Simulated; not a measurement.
**AlBCl (quartet): PBE, r2SCAN, PBE0, B3LYP, r2SCANh over vertical spin and charge gaps and displaced geometries, cc-pVDZ**

How well do these functionals follow the top wave-function level for AlBCl (quartet) over vertical spin and charge gaps and displaced geometries?

The runs use an electronic-structure code, Gaussian basis; cc-pVDZ, all electrons in the functionals.

Plan: PBE, r2SCAN, PBE0, B3LYP, r2SCANh, at charge 0, quartet; charge 0, doublet; charge 0, sextet; charge 1, triplet; charge 1, quintet; displaced geometry v1; displaced geometry v2 (not every functional at every point).

28 further runs of the same task are left out: 7 for a known fault of the program, 6 that didn't finish, 15 set aside as unsound or not needed.

## 1. The system

The geometry is a PBE0/def2-TZVP stationary point (not a proven minimum).

3 atoms, charge 0, spin multiplicity 4.

Atoms are counted from 1 here; the program's logs count them from 0.

Bond lengths: Al1–B2 1.930 Å, B2–Cl3 1.700 Å. Angles: Al1–B2–Cl3 180.0°.

No dispersion term is added. B3LYP takes the VWN-RPA correlation.

The geometry shown and the zero of energy belong to the point charge 0, quartet. The yardstick, UCCSDT(Q), and other wave-function levels (R restricted, U unrestricted, valence and pair active spaces) come from earlier runs.

## 2. PBE, charge 0, quartet

in.yaml reads:

```yaml
crystal:
  periodic: [false, false, false]
  atoms:
    - {symbol: Al, position_ang: [0.000000, 0.000000, 1.853400]}
    - {symbol: B, position_ang: [0.000000, 0.000000, -0.076600]}
    - {symbol: Cl, position_ang: [0.000000, 0.000000, -1.776800]}
basis:
  gaussian: {orbitals: cc-pVDZ}
magnetization: {spin_polarized: true, initial_magnetization: 3}
hamiltonian: {xc: {name: PBE}}
output: {orbitals: {seedname: orbitals}}
```

Started as:

```
$ dft run in.yaml --threads 1 --pin off --events-out ev --progress --plain --max-ram 2393MiB
```

What it wrote, shortened:

```text
Functional definition: PBE
  name "PBE"
  cite "Perdew, Burke & Ernzerhof, Phys. Rev. Lett. 77, 3865 (1996) doi:10.1103/PhysRevLett.77.3865"
  parent pbe
[...]
509 factors; integrals over basis functions are off by at most 9.5e-4 eV
[...]
mean field -19783.41084156 eV, -727.0269387499 hartree, gradient 7.6e-5 eV, S^2 3.753770; 0 other end points of the search recorded, 0 dependent functions left out
reference -19783.41087311 eV, -727.0269399093 hartree; 19, 16 occupied and 31, 34 virtual orbitals, 509 factors
Total energy: -19783.41087311 eV, -727.0269399093 hartree
```

Wall time 4 s (1 thread of AMD EPYC, shared host).

From the report: ⟨S²⟩ of the determinant 3.754 (pure quartet: 3.75).

## 3. PBE, charge 0, doublet

Changes to in.yaml since step 2:

```diff
@@ -8,3 +8,3 @@
   gaussian: {orbitals: cc-pVDZ}
-magnetization: {spin_polarized: true, initial_magnetization: 3}
+magnetization: {spin_polarized: true, initial_magnetization: 1}
 hamiltonian: {xc: {name: PBE}}
```

The command is unchanged.

What it wrote, shortened:

```text
Functional definition: PBE
  name "PBE"
  cite "Perdew, Burke & Ernzerhof, Phys. Rev. Lett. 77, 3865 (1996) doi:10.1103/PhysRevLett.77.3865"
  parent pbe
[...]
509 factors; integrals over basis functions are off by at most 9.5e-4 eV
[...]
mean field -19783.54712968 eV, -727.0319472459 hartree, gradient 1.8e-5 eV, S^2 1.176086; 17 other end points of the search recorded, 0 dependent functions left out
reference -19783.54715957 eV, -727.0319483443 hartree; 18, 17 occupied and 32, 33 virtual orbitals, 509 factors
Total energy: -19783.54715957 eV, -727.0319483443 hartree
```

Wall time 23 s (1 thread of AMD EPYC, shared host).

From the report: ⟨S²⟩ of the determinant 1.176 (pure doublet: 0.75).

From charge 0, quartet: -0.136 eV.

## 4. PBE, charge 0, sextet

Changes to in.yaml since step 3:

```diff
@@ -8,3 +8,3 @@
   gaussian: {orbitals: cc-pVDZ}
-magnetization: {spin_polarized: true, initial_magnetization: 1}
+magnetization: {spin_polarized: true, initial_magnetization: 5}
 hamiltonian: {xc: {name: PBE}}
```

Same command.

What it wrote, shortened:

```text
Functional definition: PBE
  name "PBE"
  cite "Perdew, Burke & Ernzerhof, Phys. Rev. Lett. 77, 3865 (1996) doi:10.1103/PhysRevLett.77.3865"
  parent pbe
[...]
509 factors; integrals over basis functions are off by at most 9.5e-4 eV
[...]
mean field -19776.26883505 eV, -726.7644748517 hartree, gradient 1.1e-5 eV, S^2 8.753708; 18 other end points of the search recorded, 0 dependent functions left out
reference -19776.26886613 eV, -726.7644759936 hartree; 20, 15 occupied and 30, 35 virtual orbitals, 509 factors
Total energy: -19776.26886613 eV, -726.7644759936 hartree
```

Run time: 37 s. Hardware: 1 thread of AMD EPYC, shared host.

From the report: ⟨S²⟩ of the determinant 8.754 (pure sextet: 8.75).

From charge 0, quartet: +7.142 eV.

## 5. PBE, charge 1, triplet

Changes to in.yaml since step 4:

```diff
@@ -8,3 +8,4 @@
   gaussian: {orbitals: cc-pVDZ}
-magnetization: {spin_polarized: true, initial_magnetization: 5}
+total_charge: 1
+magnetization: {spin_polarized: true, initial_magnetization: 2}
 hamiltonian: {xc: {name: PBE}}
```

Same command.

What it wrote, shortened:

```text
Functional definition: PBE
  name "PBE"
  cite "Perdew, Burke & Ernzerhof, Phys. Rev. Lett. 77, 3865 (1996) doi:10.1103/PhysRevLett.77.3865"
  parent pbe
[...]
509 factors; integrals over basis functions are off by at most 9.5e-4 eV
[...]
mean field -19776.00847913 eV, -726.7549069479 hartree, gradient 5.8e-5 eV, S^2 2.004208; 4 other end points of the search recorded, 0 dependent functions left out
reference -19776.00851347 eV, -726.7549082101 hartree; 18, 16 occupied and 32, 34 virtual orbitals, 509 factors
Total energy: -19776.00851347 eV, -726.7549082101 hartree
```

Wall time 12 s (1 thread of AMD EPYC, shared host).

From the report: ⟨S²⟩ of the determinant 2.004 (pure triplet: 2.00).

From charge 0, quartet: +7.402 eV.

## 6. PBE, charge 1, quintet

Changes to in.yaml since step 5:

```diff
@@ -9,3 +9,3 @@
 total_charge: 1
-magnetization: {spin_polarized: true, initial_magnetization: 2}
+magnetization: {spin_polarized: true, initial_magnetization: 4}
 hamiltonian: {xc: {name: PBE}}
```

Same command.

What it wrote, shortened:

```text
Functional definition: PBE
  name "PBE"
  cite "Perdew, Burke & Ernzerhof, Phys. Rev. Lett. 77, 3865 (1996) doi:10.1103/PhysRevLett.77.3865"
  parent pbe
[...]
509 factors; integrals over basis functions are off by at most 9.5e-4 eV
[...]
mean field -19771.48784493 eV, -726.5887767053 hartree, gradient 2.0e-5 eV, S^2 6.003116; 15 other end points of the search recorded, 0 dependent functions left out
reference -19771.48788079 eV, -726.5887780233 hartree; 19, 15 occupied and 31, 35 virtual orbitals, 509 factors
Total energy: -19771.48788079 eV, -726.5887780233 hartree
```

Run time: 28 s. Hardware: 1 thread of AMD EPYC, shared host.

From the report: ⟨S²⟩ of the determinant 6.003 (pure quintet: 6.00).

From charge 0, quartet: +11.923 eV.

## 7. PBE, displaced geometry v1

in.yaml reads:

```yaml
crystal:
  periodic: [false, false, false]
  atoms:
    - {symbol: Al, position_ang: [-0.015433, -0.009008, 1.875040]}
    - {symbol: B, position_ang: [-0.016266, -0.025151, -0.066113]}
    - {symbol: Cl, position_ang: [0.031698, 0.034159, -1.808927]}
basis:
  gaussian: {orbitals: cc-pVDZ}
magnetization: {spin_polarized: true, initial_magnetization: 3}
hamiltonian: {xc: {name: PBE}}
output: {orbitals: {seedname: orbitals}}
```

Same command.

What it wrote, shortened:

```text
Functional definition: PBE
  name "PBE"
  cite "Perdew, Burke & Ernzerhof, Phys. Rev. Lett. 77, 3865 (1996) doi:10.1103/PhysRevLett.77.3865"
  parent pbe
[...]
509 factors; integrals over basis functions are off by at most 9.4e-4 eV
[...]
mean field -19783.42005249 eV, -727.0272772451 hartree, gradient 4.4e-5 eV, S^2 3.754099; 0 other end points of the search recorded, 0 dependent functions left out
reference -19783.42008435 eV, -727.0272784160 hartree; 19, 16 occupied and 31, 34 virtual orbitals, 509 factors
Total energy: -19783.42008435 eV, -727.0272784160 hartree
```

Run time: 4 s. Hardware: 1 thread of AMD EPYC, shared host.

From the report: ⟨S²⟩ of the determinant 3.754 (pure quartet: 3.75).

From charge 0, quartet: -0.009 eV.

## 8. PBE, displaced geometry v2

in.yaml reads:

```yaml
crystal:
  periodic: [false, false, false]
  atoms:
    - {symbol: Al, position_ang: [0.084376, 0.005225, 1.848398]}
    - {symbol: B, position_ang: [-0.080498, 0.013599, -0.070009]}
    - {symbol: Cl, position_ang: [-0.003878, -0.018825, -1.778389]}
basis:
  gaussian: {orbitals: cc-pVDZ}
magnetization: {spin_polarized: true, initial_magnetization: 3}
hamiltonian: {xc: {name: PBE}}
output: {orbitals: {seedname: orbitals}}
```

Same command.

What it wrote, shortened:

```text
Functional definition: PBE
  name "PBE"
  cite "Perdew, Burke & Ernzerhof, Phys. Rev. Lett. 77, 3865 (1996) doi:10.1103/PhysRevLett.77.3865"
  parent pbe
[...]
509 factors; integrals over basis functions are off by at most 9.4e-4 eV
[...]
mean field -19783.40227387 eV, -727.0266238931 hartree, gradient 4.5e-5 eV, S^2 3.753865; 0 other end points of the search recorded, 0 dependent functions left out
reference -19783.40230562 eV, -727.0266250597 hartree; 19, 16 occupied and 31, 34 virtual orbitals, 509 factors
Total energy: -19783.40230562 eV, -727.0266250597 hartree
```

Run time: 3.7 s. Hardware: 1 thread of AMD EPYC, shared host.

From the report: ⟨S²⟩ of the determinant 3.754 (pure quartet: 3.75).

From charge 0, quartet: +0.009 eV.

## 9. r2SCAN, charge 0, quartet

in.yaml reads:

```yaml
crystal:
  periodic: [false, false, false]
  atoms:
    - {symbol: Al, position_ang: [0.000000, 0.000000, 1.853400]}
    - {symbol: B, position_ang: [0.000000, 0.000000, -0.076600]}
    - {symbol: Cl, position_ang: [0.000000, 0.000000, -1.776800]}
basis:
  gaussian: {orbitals: cc-pVDZ}
magnetization: {spin_polarized: true, initial_magnetization: 3}
hamiltonian: {xc: {name: r2SCAN}}
output: {forces: true}
```

Launched as before.

What it wrote:

```text
Functional definition: r2SCAN
  name "r2SCAN"
  cite "Furness, Kaplan, Ning, Perdew & Sun, J. Phys. Chem. Lett. 11, 8208 (2020) doi:10.1021/acs.jpclett.0c02405"
  cite "Furness, Kaplan, Ning, Perdew & Sun, J. Phys. Chem. Lett. 11, 9248 (2020) doi:10.1021/acs.jpclett.0c03077"
  parent r2scan
  parameter k0 = 0.174
  parameter k1 = 0.065
  parameter a1 = 4.9479
  exchange = r2scan_x(k0 = k0, k1 = k1, a1 = a1)
  correlation = r2scan_c
509 factors; integrals over basis functions are off by at most 9.5e-4 eV
mean field evaluation 1: about -19787.3269 eV, gradient 2.2e1 eV
mean field evaluation 2: about -19771.8484 eV, gradient 4.2e1 eV
mean field evaluation 4: about -19791.3826 eV, gradient 2.1e0 eV
mean field evaluation 8: about -19791.4262 eV, gradient 3.8e-2 eV
mean field evaluation 16: about -19791.4262 eV, gradient 3.3e-5 eV
mean field -19791.42623635 eV, -727.3214990755 hartree, gradient 3.3e-5 eV, S^2 3.757414; 0 other end points of the search recorded, 0 dependent functions left out
the calculation of the forces begins
reference -19791.42624755 eV, -727.3214994871 hartree; 19, 16 occupied and 31, 34 virtual orbitals, 509 factors
Total energy: -19791.42624755 eV, -727.3214994871 hartree
Atom 0 at     0.000000     0.000000     1.853400 Å, force    -0.000000    -0.000000     0.379045 eV/Å
Atom 1 at     0.000000     0.000000    -0.076600 Å, force     0.000000     0.000000     0.256879 eV/Å
Atom 2 at     0.000000     0.000000    -1.776800 Å, force    -0.000000    -0.000000    -0.635925 eV/Å
Dipole moment:    -0.000000    -0.000000     0.306965 e Å
```

It took 9 s on 1 thread of AMD EPYC, shared host.

From the report: ⟨S²⟩ of the determinant 3.757 (pure quartet: 3.75).

## 10. r2SCAN, charge 0, doublet

Changes to in.yaml since step 9:

```diff
@@ -8,3 +8,3 @@
   gaussian: {orbitals: cc-pVDZ}
-magnetization: {spin_polarized: true, initial_magnetization: 3}
+magnetization: {spin_polarized: true, initial_magnetization: 1}
 hamiltonian: {xc: {name: r2SCAN}}
```

Launched as before.

What it wrote:

```text
Functional definition: r2SCAN
  name "r2SCAN"
  cite "Furness, Kaplan, Ning, Perdew & Sun, J. Phys. Chem. Lett. 11, 8208 (2020) doi:10.1021/acs.jpclett.0c02405"
  cite "Furness, Kaplan, Ning, Perdew & Sun, J. Phys. Chem. Lett. 11, 9248 (2020) doi:10.1021/acs.jpclett.0c03077"
  parent r2scan
  parameter k0 = 0.174
  parameter k1 = 0.065
  parameter a1 = 4.9479
  exchange = r2scan_x(k0 = k0, k1 = k1, a1 = a1)
  correlation = r2scan_c
509 factors; integrals over basis functions are off by at most 9.5e-4 eV
mean field evaluation 1: about -19789.8949 eV, gradient 1.4e1 eV
mean field evaluation 2: about -19788.2738 eV, gradient 2.0e1 eV
mean field evaluation 4: about -19791.2952 eV, gradient 3.3e-1 eV
mean field evaluation 8: about -19791.2943 eV, gradient 1.8e-2 eV
mean field evaluation 16: about -19791.2943 eV, gradient 8.1e-5 eV
mean field evaluation 32: about -19791.2957 eV, gradient 2.8e-1 eV
mean field evaluation 64: about -19791.2625 eV, gradient 1.5e0 eV
mean field evaluation 96: about -19790.9876 eV, gradient 1.1e-4 eV
mean field evaluation 128: about -19790.8224 eV, gradient 1.0e0 eV
mean field -19791.46295575 eV, -727.3228484882 hartree, gradient 4.9e-5 eV, S^2 1.370320; 19 other end points of the search recorded, 0 dependent functions left out
the calculation of the forces begins
reference -19791.46296706 eV, -727.3228489039 hartree; 18, 17 occupied and 32, 33 virtual orbitals, 509 factors
WARN: the results are in doubt because the forces break the atoms' symmetry
Total energy: -19791.46296706 eV, -727.3228489039 hartree
Atom 0 at     0.000000     0.000000     1.853400 Å, force    -0.011774    -0.000000     2.460284 eV/Å
Atom 1 at     0.000000     0.000000    -0.076600 Å, force     0.025138     0.000000    -1.897639 eV/Å
Atom 2 at     0.000000     0.000000    -1.776800 Å, force    -0.013364    -0.000000    -0.562645 eV/Å
Dipole moment:    -0.006131    -0.000000    -0.214272 e Å
In doubt: the forces break the atoms' symmetry
```

Wall time 57 s (1 thread of AMD EPYC, shared host).

From the report: ⟨S²⟩ of the determinant 1.370 (pure doublet: 0.75). The determinant is far from a pure spin state, so its energy mixes those of several spin states (harmless only where they are near-degenerate, as at dissociation). The program marks this result as in doubt; its last lines say why.

From charge 0, quartet: -0.037 eV.

## 11. r2SCAN, charge 0, sextet

Changes to in.yaml since step 10:

```diff
@@ -8,4 +8,3 @@
   gaussian: {orbitals: cc-pVDZ}
-magnetization: {spin_polarized: true, initial_magnetization: 1}
+magnetization: {spin_polarized: true, initial_magnetization: 5}
 hamiltonian: {xc: {name: r2SCAN}}
-output: {forces: true}
```

Same command.

What it wrote, shortened:

```text
Functional definition: r2SCAN
  name "r2SCAN"
  cite "Furness, Kaplan, Ning, Perdew & Sun, J. Phys. Chem. Lett. 11, 8208 (2020) doi:10.1021/acs.jpclett.0c02405"
  cite "Furness, Kaplan, Ning, Perdew & Sun, J. Phys. Chem. Lett. 11, 9248 (2020) doi:10.1021/acs.jpclett.0c03077"
  parent r2scan
[...]
509 factors; integrals over basis functions are off by at most 9.5e-4 eV
[...]
mean field -19784.60430076 eV, -727.0707975664 hartree, gradient 2.4e-5 eV, S^2 8.755267; 9 other end points of the search recorded, 0 dependent functions left out
reference -19784.60431189 eV, -727.0707979756 hartree; 20, 15 occupied and 30, 35 virtual orbitals, 509 factors
Total energy: -19784.60431189 eV, -727.0707979756 hartree
```

Wall time 34 s (1 thread of AMD EPYC, shared host).

From the report: ⟨S²⟩ of the determinant 8.755 (pure sextet: 8.75).

From charge 0, quartet: +6.822 eV.

## 12. r2SCAN, charge 1, triplet

Changes to in.yaml since step 11:

```diff
@@ -8,3 +8,4 @@
   gaussian: {orbitals: cc-pVDZ}
-magnetization: {spin_polarized: true, initial_magnetization: 5}
+total_charge: 1
+magnetization: {spin_polarized: true, initial_magnetization: 2}
 hamiltonian: {xc: {name: r2SCAN}}
```

Same command.

What it wrote, shortened:

```text
Functional definition: r2SCAN
  name "r2SCAN"
  cite "Furness, Kaplan, Ning, Perdew & Sun, J. Phys. Chem. Lett. 11, 8208 (2020) doi:10.1021/acs.jpclett.0c02405"
  cite "Furness, Kaplan, Ning, Perdew & Sun, J. Phys. Chem. Lett. 11, 9248 (2020) doi:10.1021/acs.jpclett.0c03077"
  parent r2scan
[...]
509 factors; integrals over basis functions are off by at most 9.5e-4 eV
[...]
mean field -19783.91907089 eV, -727.0456158331 hartree, gradient 3.4e-5 eV, S^2 2.007243; 5 other end points of the search recorded, 0 dependent functions left out
reference -19783.91908304 eV, -727.0456162796 hartree; 18, 16 occupied and 32, 34 virtual orbitals, 509 factors
Total energy: -19783.91908304 eV, -727.0456162796 hartree
```

It took 19 s on 1 thread of AMD EPYC, shared host.

From the report: ⟨S²⟩ of the determinant 2.007 (pure triplet: 2.00).

From charge 0, quartet: +7.507 eV.

## 13. r2SCAN, charge 1, quintet

Changes to in.yaml since step 12:

```diff
@@ -9,3 +9,3 @@
 total_charge: 1
-magnetization: {spin_polarized: true, initial_magnetization: 2}
+magnetization: {spin_polarized: true, initial_magnetization: 4}
 hamiltonian: {xc: {name: r2SCAN}}
```

Same command.

What it wrote, shortened:

```text
Functional definition: r2SCAN
  name "r2SCAN"
  cite "Furness, Kaplan, Ning, Perdew & Sun, J. Phys. Chem. Lett. 11, 8208 (2020) doi:10.1021/acs.jpclett.0c02405"
  cite "Furness, Kaplan, Ning, Perdew & Sun, J. Phys. Chem. Lett. 11, 9248 (2020) doi:10.1021/acs.jpclett.0c03077"
  parent r2scan
[...]
509 factors; integrals over basis functions are off by at most 9.5e-4 eV
[...]
mean field -19779.45297083 eV, -726.8814896831 hartree, gradient 1.2e-5 eV, S^2 6.005213; 12 other end points of the search recorded, 0 dependent functions left out
reference -19779.45298346 eV, -726.8814901473 hartree; 19, 15 occupied and 31, 35 virtual orbitals, 509 factors
Total energy: -19779.45298346 eV, -726.8814901473 hartree
```

Run time: 50 s. Hardware: 1 thread of AMD EPYC, shared host.

From the report: ⟨S²⟩ of the determinant 6.005 (pure quintet: 6.00).

From charge 0, quartet: +11.973 eV.

## 14. r2SCAN, displaced geometry v1

in.yaml reads:

```yaml
crystal:
  periodic: [false, false, false]
  atoms:
    - {symbol: Al, position_ang: [-0.015433, -0.009008, 1.875040]}
    - {symbol: B, position_ang: [-0.016266, -0.025151, -0.066113]}
    - {symbol: Cl, position_ang: [0.031698, 0.034159, -1.808927]}
basis:
  gaussian: {orbitals: cc-pVDZ}
magnetization: {spin_polarized: true, initial_magnetization: 3}
hamiltonian: {xc: {name: r2SCAN}}
```

Same command.

What it wrote, shortened:

```text
Functional definition: r2SCAN
  name "r2SCAN"
  cite "Furness, Kaplan, Ning, Perdew & Sun, J. Phys. Chem. Lett. 11, 8208 (2020) doi:10.1021/acs.jpclett.0c02405"
  cite "Furness, Kaplan, Ning, Perdew & Sun, J. Phys. Chem. Lett. 11, 9248 (2020) doi:10.1021/acs.jpclett.0c03077"
  parent r2scan
[...]
509 factors; integrals over basis functions are off by at most 9.4e-4 eV
[...]
mean field -19791.42995736 eV, -727.3216358198 hartree, gradient 5.9e-5 eV, S^2 3.758069; 0 other end points of the search recorded, 0 dependent functions left out
reference -19791.42996870 eV, -727.3216362365 hartree; 19, 16 occupied and 31, 34 virtual orbitals, 509 factors
Total energy: -19791.42996870 eV, -727.3216362365 hartree
```

Wall time 8.5 s (1 thread of AMD EPYC, shared host).

From the report: ⟨S²⟩ of the determinant 3.758 (pure quartet: 3.75).

From charge 0, quartet: -0.004 eV.

## 15. r2SCAN, displaced geometry v2

in.yaml reads:

```yaml
crystal:
  periodic: [false, false, false]
  atoms:
    - {symbol: Al, position_ang: [0.084376, 0.005225, 1.848398]}
    - {symbol: B, position_ang: [-0.080498, 0.013599, -0.070009]}
    - {symbol: Cl, position_ang: [-0.003878, -0.018825, -1.778389]}
basis:
  gaussian: {orbitals: cc-pVDZ}
magnetization: {spin_polarized: true, initial_magnetization: 3}
hamiltonian: {xc: {name: r2SCAN}}
output: {forces: true}
```

Same command.

What it wrote:

```text
Functional definition: r2SCAN
  name "r2SCAN"
  cite "Furness, Kaplan, Ning, Perdew & Sun, J. Phys. Chem. Lett. 11, 8208 (2020) doi:10.1021/acs.jpclett.0c02405"
  cite "Furness, Kaplan, Ning, Perdew & Sun, J. Phys. Chem. Lett. 11, 9248 (2020) doi:10.1021/acs.jpclett.0c03077"
  parent r2scan
  parameter k0 = 0.174
  parameter k1 = 0.065
  parameter a1 = 4.9479
  exchange = r2scan_x(k0 = k0, k1 = k1, a1 = a1)
  correlation = r2scan_c
509 factors; integrals over basis functions are off by at most 9.4e-4 eV
mean field evaluation 1: about -19787.3688 eV, gradient 2.2e1 eV
mean field evaluation 2: about -19771.9968 eV, gradient 4.1e1 eV
mean field evaluation 4: about -19791.3750 eV, gradient 2.1e0 eV
mean field evaluation 8: about -19791.4169 eV, gradient 4.0e-2 eV
mean field evaluation 16: about -19791.4169 eV, gradient 5.3e-5 eV
mean field -19791.41687092 eV, -727.3211549021 hartree, gradient 5.3e-5 eV, S^2 3.757645; 0 other end points of the search recorded, 0 dependent functions left out
the calculation of the forces begins
reference -19791.41688217 eV, -727.3211553155 hartree; 19, 16 occupied and 31, 34 virtual orbitals, 509 factors
Total energy: -19791.41688217 eV, -727.3211553155 hartree
Atom 0 at     0.084376     0.005225     1.848398 Å, force    -0.055849     0.015249     0.481179 eV/Å
Atom 1 at    -0.080498     0.013599    -0.070009 Å, force     0.148083    -0.027571    -0.103956 eV/Å
Atom 2 at    -0.003878    -0.018825    -1.778389 Å, force    -0.092235     0.012323    -0.377224 eV/Å
Dipole moment:     0.042131    -0.003966     0.323870 e Å
```

Run time: 8 s. Hardware: 1 thread of AMD EPYC, shared host.

From the report: ⟨S²⟩ of the determinant 3.758 (pure quartet: 3.75).

From charge 0, quartet: +0.009 eV.

(Continued in part 2 of 3.)
